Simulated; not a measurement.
A high bulk conductivity rests on phonons with long mean free paths, and thin layers cut exactly those.

GaAs serves as the reference. Boundaries 50 nm apart add a scattering rate |v|/L to each mode. Flux 2 GW/m² across the layer.

Levels of theory: bulk κ: LDA, phonon Boltzmann equation with three-phonon and isotope scattering, 300 K, full solution, mean over directions; bulk κ by relaxation time, film κ, the median mean free path: LDA, phonon Boltzmann equation with three-phonon and isotope scattering, 300 K, relaxation-time approximation.

Runs started from generated or typed cells of the structure named: CdS; GaAs; PbTe; CuI. Spin–orbit coupling is left out unless named. LDA has no dispersion term, so the spacing of layers, chains or molecules in CdCl2 can be off by several percent.

The figures follow from the printed values by these rules: share kept = film value/bulk value, both by relaxation time; drop = flux × thickness/κ; relative value = κ_film/κ_film,ref.

```tsv
crystal	bulk κ (W/(m·K))	bulk κ, relaxation time (W/(m·K))	κ at 50 nm (W/(m·K))	median mean free path (nm)	measured κ near 300 K (W/(m·K))	share kept (%)	temperature drop (K)	film κ (relative)
CdS (zinc blende)	24	22	6.3	200	–	29	16	0.53
CdCl2 (R-3m)	2.9	2.5	1.7	17	–	68	59	0.142
GaAs (zinc blende), reference	44	42	12	200	–	29	8.3	1.00
PbTe (rock salt)	3.8	3.0	2.5	9.4	–	(withheld)	(withheld)	(withheld)
NaCl (rock salt)	11	9.0	6.5	13	7.10	(withheld)	(withheld)	(withheld)
RbCl (rock salt)	4.3	4.0	2.9	15	2.80	73	34	0.24
KCl (rock salt)	12	8.5	6.4	14	7.10	(withheld)	(withheld)	(withheld)
CuI (zinc blende)	15	14	4.3	200	–	31	23	0.36
```

Question: Complete the blanks.

Answer: 
- NaCl: share kept: 100 × 6.5/9.0 = 72 %; temperature drop: 2 GW/m² × 50 nm/6.5 = 15 K; relative film κ: 6.5/12 = 0.54.
- KCl: share kept: 100 × 6.4/8.5 = 75 %; temperature drop: 2 GW/m² × 50 nm/6.4 = 16 K; relative film κ: 6.4/12 = 0.53.
- PbTe: share kept: 100 × 2.5/3.0 = 83 %; temperature drop: 2 GW/m² × 50 nm/2.5 = 40 K; relative film κ: 2.5/12 = 0.21.

Ranking by relative film κ, highest first: GaAs (1.00 ± 0.18), NaCl (0.54 ± 0.098) ≈ CdS (0.53 ± 0.095) ≈ KCl (0.53 ± 0.096), CuI (0.36 ± 0.065), RbCl (0.24 ± 0.043) ≈ PbTe (0.21 ± 0.038), CdCl2 (0.142 ± 0.026). The ± follows from allowances picked for this note (film κ 15 %, 10 % for the model), carried to first order and added in quadrature, each row's own inputs moving alone; ≈ joins neighbours closer than their two ± added in quadrature. 0 of the 7 others clearly beat the reference on this figure.

Bulk κ, computed minus measured: NaCl +55 %, RbCl +54 %, KCl +69 %. The miss passes 2.5 times the allowance (10 % at least for gaps, and where none is set) for NaCl, RbCl, KCl; the cause may lie in the method, in the phase or state computed, or in the measured entry.

Four-phonon, defect and interface scattering are left out, and supercells and meshes follow a common rule, not a convergence test for each crystal. Each row is the phase named, which need not be the stable one under ambient conditions. The rows are a sample and no shortlist: familiar crystals first, some related and some not, whatever their agreement with measurement; tables with many equal figures were not kept. As a rule kept out of such tables: 4f compounds, open-shell compounds run without a Hubbard term, cells found unstable in the tests at hand, cells close to a higher symmetry, and runs set to a pressure or over 12 % in volume from the crystal's fullest run. A dash marks a value that is not given here.

A measured value of the kinds listed is shown where the reference table holds a checked lead value of that kind for the structure, not marked there as doubtful, approximate or recalled, whatever its agreement with ours; values from the Materials Project, the COD, web pages and sources after 2024 are not used, and direct gaps only where our runs find the gap direct. Measured values: NaCl κ (lattice; room temperature; 300 K), RbCl κ (lattice; room temperature; 300 K), KCl κ (lattice; room temperature; 300 K), as given in Toher et al. 2017, arXiv:1611.05714. Differences from them hold thermal and zero-point effects unless the basis says static lattice.
